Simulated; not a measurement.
Q: Si2W (MoSi2 or CaC2 type, I4/mmm) is relaxed with DFT-PBEsol with PAW potentials. What lattice parameters of the conventional cell result?

A: a = 3.203 Å, c = 7.817 Å.

Q: Give the free coordinates with the occupied sites.

A: In one choice of origin and axes:

```
atom  site  symmetry       x       y       z
----  ----  --------  ------  ------  ------
Si      4e       4mm  0.0000  0.0000  0.3345
W       2a     4/mmm  0.0000  0.0000  0.0000
```

Q: Is it a metal or does it have a gap at this level?

A: No gap at this level.

Measured, for comparison: a (Å) 3.214 [temperature not stated; as given in Orest Pavlosiuk, Przemysław Wojciech Swatek, Jian-Ping Wang et al., Physical review. B. (2022), arXiv:2202.05362] against 3.203; c (Å) 7.831 [temperature not stated; as given in Orest Pavlosiuk, Przemysław Wojciech Swatek, Jian-Ping Wang et al., Physical review. B. (2022), arXiv:2202.05362] against 7.817. The calculation is for a static lattice.

The PBEsol relaxation kept the symmetry of its start. No spin polarisation was allowed. Scalar-relativistic: spin–orbit coupling is off unless named, which matters more the heavier the elements.

Potentials: the earlier of the program's two PAW sets. The files were generated under PBE; for other functionals the program regenerates the frozen cores, and for LDA and PBEsol the local potential too.
